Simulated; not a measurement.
# Property card for InAs

InAs:
```
InAs
1.0
    0.00000     3.04363     3.04363
    3.04363     0.00000     3.04363
    3.04363     3.04363     0.00000
In As
1 1
Cartesian
  1.52181   1.52181   1.52181
  0.00000   0.00000   0.00000
```

Space group F-43m (No. 216), zinc blende; conventional cell a = b = c = 6.087 Å, α = β = γ = 90.00°.

Method: plane-wave PAW PBEsol. Geometry: relaxed at this level of theory. Other levels are named where they apply.

**Cell and energy**

```json
{
 "volume_per_atom": "28.20 Å³",
 "density": "5.59 g/cm³",
 "Formation energy from the elements (no fitted shifts)": "-0.20 eV/atom"
}
```

**Electronic structure**

```json
{
 "electronic_character": "no gap, with almost no states at the Fermi level (zero-gap or semimetallic)",
 "Density of states at the Fermi level": "0.00 states/eV per atom (mean over ±0.08 eV)",
 "HSE06 gap on the PBEsol cell": "0.42 eV (a hybrid on a coarse mesh can open a false gap in a semimetal)",
 "Gap with spin–orbit coupling": "none (metallic)"
}
```

**Mechanics**

```json
{
  "Bulk modulus (Birch–Murnaghan fit)": "55.6 GPa",
  "Pressure derivative B′": "4.7",
  "Elastic constants (relaxed ions, GPa)": "C11 = 78.7, C12 = 44.1, C44 = 35.6",
  "mechanical_stability": "stable (all eigenvalues of C positive)",
  "hill_bulk_and_shear_moduli": "55.6 and 26.6 GPa",
  "Young's modulus": "68.9 GPa",
  "Poisson's ratio": "0.29",
  "debye_temperature_from_the_elastic_constants": "238 K"
}
```

**Phonons**

```json
{
 "highest_zone_centre_frequency": "6.27 THz",
 "zone_centre_stability": "no imaginary mode at Γ",
 "dynamical_stability_on_the_path": "stable (no imaginary branch)",
 "zero_point_energy": "26.5 meV/atom",
 "Vibrational entropy at 300 K": "39.4 J/(K·mol of atoms)"
}
```

Measured values beside these (the calculation is for a static lattice, so differences also hold thermal and zero-point effects unless the basis says static lattice):

```tsv
quantity	measured	PBEsol	basis and source
gap (eV)	0.44	0.00 (0.00 with spin–orbit coupling)	E0, Γ; static lattice; as given in arXiv:2302.06325
a (Å)	6.047	6.087	static lattice; 0 K; static lattice: zero-point anharmonic expansion removed; as given in Daniel Mejia-Rodriguez, S. B. Trickey, Physical review. B. (2018), arXiv:1807.09216
B₀ (GPa)	58.6	55.6	static lattice; 0 K; 0 K value with the zero-point phonon effect removed; as given in Daniel Mejia-Rodriguez, S. B. Trickey, Physical review. B. (2018), arXiv:1807.09216
G_Hill (GPa)	29.5	26.6	temperature not stated; as given in Cormac Toher, Corey Oses, Jose J. Plata et al., Physical Review Materials (2017), arXiv:1611.05714
C11 (GPa)	83.3	78.7	temperature not stated; as given in arXiv:1811.08464
C12 (GPa)	45.0	44.1	temperature not stated; as given in M. Råsander, M. A. Moram, The Journal of Chemical Physics (2015), arXiv:1505.02379
C44 (GPa)	39.6	35.6	temperature not stated; as given in arXiv:1811.08464
ω_TO (cm⁻¹)	217	209	room temperature; as given in arXiv:1704.04770
ΔH_f (eV/atom)	-0.31	-0.20	room temperature; 298 K; as given in Yubo Zhang, Daniil A. Kitchaev, Julia Yang et al., npj Computational Materials (2018), doi:10.1038/s41524-018-0065-z
```

The cell was relaxed with PBEsol under the symmetry of its start. As this level gives no gap, shear constants depend on the k-mesh and smearing (Fermi–Dirac, 0.1 eV here). As this level gives no gap, phonon frequencies hold no LO–TO term and depend on the k-mesh and smearing (Fermi–Dirac, 0.1 eV here). The references are the lowest solids computed at this level, not always the standard phases. Spin–orbit coupling is left out wherever it is not named.

Potentials: the earlier of the program's two PAW sets. The files were generated under PBE; for other functionals the program regenerates the frozen cores, and for LDA and PBEsol the local potential too.
